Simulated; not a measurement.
**Computed properties of MnP**

MnP:
```xyz
8
Lattice="5.1399 0.0000 0.0000 0.0000 3.0753 0.0000 0.0000 0.0000 5.7937" Properties=species:S:1:pos:R:3 pbc="T T T"
Mn     0.0270     0.7688     4.0302
Mn     5.1129     2.3064     1.7635
Mn     2.5430     2.3064     1.1334
Mn     2.5969     0.7688     4.6604
P      0.9537     0.7688     0.3909
P      4.1862     2.3064     5.4028
P      1.6163     2.3064     3.2878
P      3.5236     0.7688     2.5060
```
The run is spin-polarised; directions of the spins, atom by atom: ↑ ↑ ↑ ↑ 0 0 0 0.

Space group Pnma (No. 62); conventional cell a = 5.140 Å, b = 3.075 Å, c = 5.794 Å, α = β = γ = 90.00°.

Method: PBEsol (plane waves, PAW). Structure relaxed to zero pressure with the same functional. Other levels are named where they apply.

**Cell and energy**

```
Property                                                       Value
-----------------------------------------------------  -------------
Volume per atom                                             11.45 Å³
Density                                                   6.23 g/cm³
Formation energy from the elements (no fitted shifts)  -0.70 eV/atom
```

**Electronic structure**

```
Item                                                                         Value
------------------------------------  --------------------------------------------
Electronic character                                             metallic (no gap)
Density of states at the Fermi level  0.61 states/eV per atom (mean over ±0.08 eV)
```

**Magnetism**

```
Item                      Result
--------------  ----------------
Magnetic order     ferromagnetic
Net moment      0.62 μB per atom
```

Measured values beside these (the calculation is for a static lattice, so differences also hold thermal and zero-point effects unless the basis says static lattice):

```tsv
quantity	measured	PBEsol	basis and source
ΔH_f (eV/atom)	-0.50	-0.70	room temperature; 298 K; as given in Amanda Wang, Ryan Kingsbury, Matthew McDermott et al., Scientific Reports (2021), doi:10.1038/s41598-021-94550-5
```

The first step of the workflow began from a Materials Project structure, measured or hypothetical; the Crystallography Open Database files this formula in space group No. 62, but the cells were not matched. Whether it is the stable phase at ambient conditions was not checked. The cell was relaxed with PBEsol under the symmetry of its start; its stability against distortions is not shown here. Magnetic state: ferromagnetic, chosen from 5 collinear starts compared on coarse meshes (ties went to the first, and starts can fall back to one state), not a proven ground state. Point labels and valley counts follow the cell and symmetry of the run, lower than the named group. The references are the lowest solids computed at this level, not always the standard phases.

Potentials: the later of the program's two PAW sets.
